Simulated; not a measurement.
# MgH (doublet): trial inputs and their diagnosis at distance Mg1–H2 = 3.259 Å

2 inputs are run for MgH (doublet) as typed; the log has to tell whether the result can be used and what must change.

The runs use an electronic-structure code, Gaussian basis; the settings change from run to run.

24 further runs of the same task are left out: 8 for a known fault of the program, 15 that didn't finish, 1 set aside as unsound or not needed. Runs told in other sessions of the task aren't counted.

**1. What is computed**

The geometry derives from a PBE0/def2-TZVP stationary point (not a proven minimum). One bond is set to the value named and the two fragments are kept rigid.

2 atoms, charge 0, spin multiplicity 2.

Atoms are counted from 1 here; the program's logs count them from 0.

No contacts short enough for the rule that draws bonds.

**2. Try 1**

The input, in.yaml:

```yaml
crystal:
  periodic: [false, false, false]
  atoms:
    - {symbol: Mg, position_ang: [0.000000, 0.000000, 0.000000]}
    - {symbol: H, position_ang: [0.000000, 0.000000, 3.259000]}
basis:
  gaussian: {orbitals: def2-mTZVP}
magnetization: {spin_polarized: false, initial_magnetization: 1}
correlation: {method: fic_mrcisd_q, electrons: valence, active_space: {window: {electrons: 1, orbitals: 2}, states: [{multiplicity: 2, weights: [0.5, 0.5, 1, 1]}]}}
```

Command:

```bash
> dft run in.yaml --threads 1 --pin off --events-out ev --progress --plain --max-ram 2393MiB
```

The program printed:

```text
Functional definition: HF
  name "HF"
  cite "Fock, Z. Phys. 61, 126 (1930) doi:10.1007/BF01340294"
  parent pbe
  exchange = exact_x
  correlation = 0
296 factors; integrals over basis functions are off by at most 9.1e-8 eV
mean field evaluation 1: about -5444.0470 eV, gradient 3.5e0 eV
mean field evaluation 2: about -5444.0480 eV, gradient 3.5e0 eV
mean field evaluation 4: about -5444.9107 eV, gradient 2.9e0 eV
mean field evaluation 8: about -5445.1263 eV, gradient 3.5e-1 eV
mean field evaluation 16: about -5445.1293 eV, gradient 4.9e-7 eV
mean field evaluation 32: about -5445.1282 eV, gradient 3.1e-1 eV
mean field -5445.12926445 eV, -200.1048096273 hartree, gradient 6.6e-7 eV, S^2 0.750000; 2 other end points of the search recorded, 0 dependent functions left out
reference -5445.12926445 eV, -200.1048096273 hartree; 7, 6 occupied and 10, 11 virtual orbitals, 296 factors
Error: 4 states are sought, and the space of determinants holds 2 states of this symmetry and spin
```

Run time: 0.15 s. Hardware: 1 thread of AMD EPYC 7B13, shared host.

What is wrong: The run stopped with an error. It says: «4 states are sought, and the space of determinants holds 2 states of this symmetry and spin». Cure: ask for fewer states or enlarge the space.

**3. Try 2**

The input, in.yaml:

```yaml
crystal:
  periodic: [false, false, false]
  atoms:
    - {symbol: Mg, position_ang: [0.000000, 0.000000, 0.000000]}
    - {symbol: H, position_ang: [0.000000, 0.000000, 3.259000]}
basis:
  gaussian: {orbitals: def2-SVP, point_charges: [{charge: 1.00, position_ang: [3.408, 0.938, -0.656]}]}
magnetization: {spin_polarized: false, initial_magnetization: 1}
correlation: {active_space: {ras: {orbitals: [6, 1, 16], electrons: 33, max_holes: 2, max_particles: 2}, fixed_orbitals: true}}
accuracy: high
```

The command is unchanged.

The program printed:

```text
Functional definition: HF
  name "HF"
  cite "Fock, Z. Phys. 61, 126 (1930) doi:10.1007/BF01340294"
  parent pbe
  exchange = exact_x
  correlation = 0
350 factors; integrals over basis functions are off by at most 4.8e-9 eV
mean field evaluation 1: about -5443.0541 eV, gradient 4.2e0 eV
mean field evaluation 2: about -5443.0547 eV, gradient 4.1e0 eV
mean field evaluation 4: about -5443.8000 eV, gradient 9.5e-1 eV
mean field evaluation 8: about -5443.8202 eV, gradient 2.8e-4 eV
mean field evaluation 16: about -5440.1189 eV, gradient 2.6e0 eV
mean field evaluation 32: about -5443.8198 eV, gradient 2.5e-1 eV
mean field -5443.82019130 eV, -200.0567020763 hartree, gradient 6.9e-9 eV, S^2 0.750000; 3 other end points of the search recorded, 0 dependent functions left out
reference -5443.82019130 eV, -200.0567020763 hartree; 7, 6 occupied and 16, 17 virtual orbitals, 350 factors
Error: 33 electrons in 23 orbitals form no window around the highest filled level of the reference
```

Wall time 0.15 s (1 thread of AMD EPYC 7B13, shared host).

What is wrong: The run stopped with an error. The electron count of the restricted space is wrong. To mend it, count the correlated electrons again.

**4. Summary**

```csv
try,level,ended,cause,time
1,"MRCISD+Q(1,2)/def2-mTZVP",stopped by an error,"4 states are sought, and the space of determinants holds 2 states of this symmetry and spin",0.15 s
2,CISD/def2-SVP,stopped by an error,the electron count of the restricted space is wrong,0.15 s
```

2 stopped by an error.
